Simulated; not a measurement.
According to DFT-r²SCAN with PAW potentials, Te₂Pt in the trigonal phase (P-3m1; Te on 2d, Pt on 1a) relaxes to a = 4.048 Å, c = 5.495 Å. Te has 3 nearest neighbours from 2.71 Å (trigonal pyramidal); Pt has 6 nearest neighbours from 2.71 Å (octahedral). Its formation energy from the elements is -0.43 eV/atom, with no fitted shifts.

Electronic character: metallic (no gap).

Measured, for comparison: a (Å) 4.026 [temperature not stated; as given in arXiv:2312.15371] against 4.048; c (Å) 5.221 [temperature not stated; as given in arXiv:2312.15371] against 5.495. The calculation is for a static lattice.

The r²SCAN relaxation kept the symmetry of its start. The run is not spin-polarised. A crystal of weakly bound layers computed without a dispersion correction: the cell and the soft elastic constants depend strongly on that. The references are the lowest solids computed at this level, not always the standard phases. Spin–orbit coupling is left out wherever it is not named.

Potentials: the earlier of the program's two PAW sets. The files were generated under PBE; for other functionals the program regenerates the frozen cores, and for LDA and PBEsol the local potential too.
